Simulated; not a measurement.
# H₃NO: up Jacob's ladder to CCSD(T)

How much do the methods differ for H₃NO? The plan is to run it at one geometry with functionals of several rungs and with coupled cluster, and see how far each lands from CCSD(T) at the basis-set limit for the atomisation energy.

Computed with an electronic-structure code, Gaussian basis. Level: functionals in def2-TZVPP, the program's frozen cores in correlated methods.

Levels to be run: LDA (SPW92), PBE-D4, revPBE-D4, BLYP-D4, r2SCAN-D4, B97M-V, PBE0-D4, B3LYP-D4, r2SCANh-D4, r2SCAN0-D4, HSE06-D4, BHLYP-D4, CAM-B3LYP-D4, LC-ωPBE, ωB97X-V, ωB97M-V, B2PLYP, PBE-QIDH; CCSD(T)/def2-SVP; CCSD(T)/def2-TZVPP; CCSD(T)/def2-QZVPP; extrapolation to the limit; RPA on PBE.

### Step 1. Structure used throughout

An earlier PBE0-D4 in a triple-zeta def2 set relaxation fixed the geometry.

SMILES `NO`, 5 atoms, charge 0, spin multiplicity 1.

Atoms are counted from 1 here; the program's logs count them from 0.

Bond lengths: N1–O2 1.423 Å, N1–H3 1.016 Å, N1–H4 1.016 Å, O2–H5 0.960 Å. Angles: O2–N1–H3 104.5°, O2–N1–H4 104.5°, H3–N1–H4 106.0°, N1–O2–H5 102.8°.

### Step 2. LDA

This LDA is Slater exchange with PW92 correlation.

in.yaml reads:

```yaml
crystal:
  periodic: [false, false, false]
  atoms:
    - {symbol: N, position_ang: [-0.164982, -0.361406, -0.321157]}
    - {symbol: O, position_ang: [0.364648, 0.665760, 0.508275]}
    - {symbol: H, position_ang: [-0.162923, -1.190111, 0.266817]}
    - {symbol: H, position_ang: [-1.141418, -0.109681, -0.446369]}
    - {symbol: H, position_ang: [1.104676, 0.995428, -0.007557]}
basis:
  gaussian: {orbitals: def2-TZVPP}
hamiltonian: {xc: lda}
output: {orbitals: {seedname: orbitals}}
```

Command:

```console
$ dft run in.yaml --threads 2 --pin off --events-out ev --progress --plain --max-ram 32768MiB --backend cpu
```

After this run come: PBE-D4 (GGA); revPBE-D4 (GGA); BLYP-D4 (GGA); r2SCAN-D4 (meta-GGA); B97M-V (meta-GGA); PBE0-D4 (hybrid); B3LYP-D4 (hybrid); r2SCANh-D4 (hybrid); r2SCAN0-D4 (hybrid); HSE06-D4 (hybrid); BHLYP-D4 (hybrid); CAM-B3LYP-D4 (range-separated); LC-ωPBE (range-separated); ωB97X-V (range-separated); ωB97M-V (range-separated); B2PLYP (double hybrid); PBE-QIDH (double hybrid); CCSD(T) in def2-SVP; CCSD(T) in def2-TZVPP; CCSD(T) in def2-QZVPP; RPA on PBE orbitals.

**Question.** What will the summary of the whole plan be? Wanted: atomisation energy, CCSD(T)/CBS; farthest beyond LDA; mean size of error, GGA; mean size of error, meta-GGA; mean size of error, hybrid; mean size of error, range-separated; mean size of error, double hybrid; gap, smallest and largest; T1 diagnostic.

As calculated:

```
                               quantity                                  value
        atomisation energy, CCSD(T)/CBS                              15.590 eV
    functionals within 0.078 eV (0.5 %)                     revPBE-D4, ωB97X-V
                    farthest beyond LDA                   BHLYP-D4 (-0.904 eV)
                mean size of error, GGA                               0.312 eV
           mean size of error, meta-GGA                               0.141 eV
             mean size of error, hybrid                               0.379 eV
    mean size of error, range-separated                               0.102 eV
      mean size of error, double hybrid                               0.331 eV
              gap, smallest and largest  5.98 eV (BLYP-D4), 13.63 eV (LC-ωPBE)
                          T1 diagnostic                                 0.0091
triples share of the correlation energy                                  3.4 %
```

The LDA atomisation energy is off by 3.059 eV (20 %): it overbinds. PBE-D4 is off by +0.572 eV. Double hybrids carry the basis error of their MP2 part in triple zeta, and no dispersion term here, so their miss is partly the set-up's. Taken by rung, range-separated functionals do best (0.102 eV on average) and hybrid ones worst beyond LDA (0.379 eV). The gap between the best rungs is small, so their order is not settled. The mean of the hybrids holds BHLYP, with half exact exchange. Misses under about 0.078 eV are within the doubt on the reference itself, which lacks core-valence correlation, relativity and higher excitations. Hartree-Fock recovers 58 % of the binding; the rest is correlation. CCSD(T) in def2-SVP is off by -1.451 eV, worse than the median functional, from the basis alone. Orbital gaps span 6.0 to 13.6 eV; exact exchange widens them. Against the measured enthalpy of formation, CCSD(T)/CBS is off by +0.018 eV and PBE-D4 by -0.554 eV. Left out at every level are anharmonicity, which would lower the calculated values a little, and the spin-orbit lowering of the O atoms, which would raise them a little; core-valence correlation, missing in the reference, would lower it.

**Sources of the measured values.**

From Active Thermochemical Tables 1.112, for the gas of H3NO at 298.15 K: enthalpy of formation -43.48 ± 0.49 kJ/mol.

Run times: 23 of the runs behind this (inputs of 5 atoms) took 0.35 to 9 s of wall time each (median 0.85 s), on 2 threads of AMD EPYC 7R13, plus one NVIDIA H100 GPU for one of the runs. Of these: CCSD(T)/def2-SVP single point, 0.45 s on 2 threads; revPBE-D4/def2-TZVPP single point, 0.5 s on 2 threads; PBE-D4/def2-TZVPP single point, 0.66 s on 2 threads; r2SCANh-D4/def2-TZVPP single point, 0.95 s on 2 threads; wB97M-V/def2-TZVPP single point, 1.8 s on 2 threads; PBE0-D4/def2-TZVP vibrational analysis, 9 s on 2 threads. This isn't a like-for-like benchmark. The hosts and some GPUs were shared, so the times are rough. The program was a development build.
